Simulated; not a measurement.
**C₂ (singlet): inputs that go wrong at distance C1–C2 = 1.246 Å**

3 inputs are run for C₂ (singlet) as typed; the log has to tell whether the result can be used and what must change.

Method: the settings change from run to run; program: unnamed code, Gaussian basis.

33 further runs of the same task are left out: 6 for a known fault of the program, 25 that didn't finish, 2 set aside as unsound or not needed.

### Step 1. The system

The geometry derives from a PBE0/def2-TZVP stationary point (not a proven minimum). One bond is set to the value named and the two fragments are kept rigid.

2 atoms, charge 0, spin multiplicity 1.

Atoms are counted from 1 here; the program's logs count them from 0.

Bond lengths: C1–C2 1.246 Å.

### Step 2. Input 1

Input file in.yaml:

```yaml
crystal:
  periodic: [false, false, false]
  atoms:
    - {symbol: C, position_ang: [0.000000, 0.000000, 0.000000]}
    - {symbol: C, position_ang: [0.000000, 0.000000, 1.246204]}
basis:
  gaussian: {orbitals: def2-TZVP}
correlation: {active_space: {window: {electrons: 2, orbitals: 2}, states: [{multiplicity: 1, irrep: 12, weights: [1]}]}}
```

Run with:

```bash
> dft run in.yaml --threads 1 --pin off --events-out ev --progress --plain --max-ram 2393MiB
```

The program printed:

```text
Functional definition: HF
  name "HF"
  cite "Fock, Z. Phys. 61, 126 (1930) doi:10.1007/BF01340294"
  parent pbe
  exchange = exact_x
  correlation = 0
734 factors; integrals over basis functions are off by at most 1.1e-7 eV
mean field evaluation 1: about -2051.6344 eV, gradient 8.5e0 eV
mean field evaluation 2: about -2051.6435 eV, gradient 8.5e0 eV
mean field evaluation 4: about -2051.8329 eV, gradient 6.2e-1 eV
mean field evaluation 8: about -2051.8346 eV, gradient 1.2e-4 eV
mean field evaluation 16: about -2052.8332 eV, gradient 5.1e-1 eV
mean field evaluation 32: about -2051.8344 eV, gradient 1.8e-1 eV
mean field evaluation 64: about -2052.8275 eV, gradient 9.0e-1 eV
mean field evaluation 96: about -2052.8529 eV, gradient 2.0e-6 eV
mean field -2052.85290882 eV, -75.4409529253 hartree, gradient 2.0e-6 eV, S^2 0.000000; 9 other end points of the search recorded, 0 dependent functions left out
reference -2052.85290882 eV, -75.4409529253 hartree; 6, 6 occupied and 56, 56 virtual orbitals, 734 factors
Error: the irrep 12 is not accepted for these orbitals, which take Ag, B3u, B2u, B1g, B1u, B2g, B3g, Au, or 1 to 8
```

Wall time 0.72 s (1 thread of Arm Neoverse V1, shared host).

Diagnosis: The run stopped with an error. The symmetry label isn't in the molecule's group. To mend it, name an irrep that the log lists.

### Step 3. Input 2

Input file in.yaml:

```yaml
crystal:
  periodic: [false, false, false]
  atoms:
    - {symbol: C, position_ang: [0.000000, 0.000000, 0.000000]}
    - {symbol: C, position_ang: [0.000000, 0.000000, 1.246204]}
basis:
  gaussian: {orbitals: 6-31G, point_charges: [{charge: -0.50, position_ang: [4.727, -0.323, -0.717]}]}
magnetization: {spin_polarized: true, initial_magnetization: 0}
hamiltonian: {xc: hf}
nroots: 3
output: {forces: true, orbitals: {seedname: orbitals}}
```

Same command.

The program printed:

```text
Error: YAML parse error: error: line 10 column 1: unknown field `nroots`, expected one of crystal, accuracy, basis, kpoints, hamiltonian, magnetization, projection, total_charge, correlation, batch, efield, external_charges, scf, relax, neb, saddle, md, ramp, phonons, dielectric, real_time, elastic, magnetic_configurations, gw, evaluate, workflow, output, checkpoint, execution
  --> <input>:10:1
   |
 8 | magnetization: {spin_polarized: true, initial_magnetization: 0}
 9 | hamiltonian: {xc: hf}
10 | nroots: 3
   | ^ unknown field `nroots`, expected one of crystal, accuracy, basis, kpoints, hamiltonian, magnetization, projection, total_charge, correlation, batch, efield, external_charges, scf, relax, neb, saddle, md, ramp, phonons, dielectric, real_time, elastic, magnetic_configurations, gw, evaluate, workflow, output, checkpoint, execution
11 | output: {forces: true, orbitals: {seedname: orbitals}}
   |
```

Wall time 0.03 s (1 thread of Arm Neoverse V1, shared host).

What is wrong: The run was refused. The input holds a key that the program doesn't read here. To mend it, remove it or spell it as the reference does.

### Step 4. Input 3

Input file in.yaml:

```yaml
crystal:
  periodic: [false, false, false]
  atoms:
    - {symbol: C, position_ang: [0.000000, 0.000000, 1.296204]}
    - {symbol: C, position_ang: [0.000000, 0.000000, 1.246204]}
basis:
  gaussian: {orbitals: def2-SVP, point_charges: [{charge: -0.50, position_ang: [4.212, -0.629, -0.708]}]}
magnetization: {spin_polarized: true, initial_magnetization: 0}
correlation: {method: ccsdt_q_b, electrons: valence}
accuracy: high
output: {forces: true}
```

The command is unchanged.

The program printed, shortened:

```text
Functional definition: HF
  name "HF"
  cite "Fock, Z. Phys. 61, 126 (1930) doi:10.1007/BF01340294"
  parent pbe
[...]
382 factors; integrals over basis functions are off by at most 1.9e-9 eV
[...]
mean field 6195.65945597 eV, 227.6862854381 hartree, gradient 3.4e-8 eV, S^2 0.999768; 8 other end points of the search recorded, 0 dependent functions left out
determinant 6195.65945597 eV, 227.6862854381 hartree, with singles and doubles 6194.15390647 eV, 227.6309575144 hartree
determinant 6197.77572687 eV, 227.7640569594 hartree, with singles and doubles 6194.96763263 eV, 227.6608613993 hartree
determinant 6198.02351620 eV, 227.7731630490 hartree, with singles and doubles 6194.99286670 eV, 227.6617887344 hartree
determinant 6198.02841662 eV, 227.7733431361 hartree, with singles and doubles 6194.99619880 eV, 227.6619111866 hartree
2 core orbitals not correlated: weight in the atoms' cores, before any rotation towards them, 0.500 or more for the frozen orbitals, at most 0.050 for the correlated occupied ones
reference 6195.65945597 eV, 227.6862854381 hartree; 4, 4 occupied and 22, 22 virtual orbitals, 382 factors
second order -1.37191110 eV of doubles, -0.00000000 eV of singles
cycle   1  -1.49981263 eV  change   -1.3e-1 eV  update   2.3e-2
[...]
cycle  25  -1.54692503 eV  change  -9.8e-10 eV  update  9.4e-10
perturbative correction -0.00008489 eV, -0.0000031196 hartree
WARN: the results are in doubt because among natural orbitals the method converges to other amplitudes
[...]
Total energy: 6194.11244605 eV, 227.6294338721 hartree
Atom 0 at     0.000000     0.000000     1.296204 Å, force     2.126270    -0.317535 201278.996049 eV/Å
Atom 1 at     0.000000     0.000000     1.246204 Å, force    -2.110630     0.315199 -201279.028548 eV/Å
Dipole moment:     0.094035    -0.014043    -0.017483 e Å
In doubt: among natural orbitals the method converges to other amplitudes
```

Wall time 39 s (1 thread of Arm Neoverse V1, shared host); peak memory 0.52 GiB.

**Diagnosis.** The run converged, which proves nothing about the input. One atom lies on top of another. The shortest distance is 0.05 Å, against 1.25 Å in the geometry of step 1. Its energy belongs to another geometry. To mend it, restore its position.

### Step 5. How the runs ended

| input | level | ended | cause | time |
| --- | --- | --- | --- | --- |
| 1 | CASSCF(2,2)/def2-TZVP | stopped by an error | the symmetry label isn't in the molecule's group | 0.72 s |
| 2 | HF/6-31G | refused | the input holds a key that the program doesn't read here | 0.03 s |
| 3 | CCSDT(Q)/B on UHF/def2-SVP | converged | one atom lies on top of another | 39 s |

1 stopped by an error, 1 refused, 1 converged. The input that converges on a wrong geometry or spin is the dangerous one: no error points at it, so geometry and ⟨S²⟩ have to be checked.
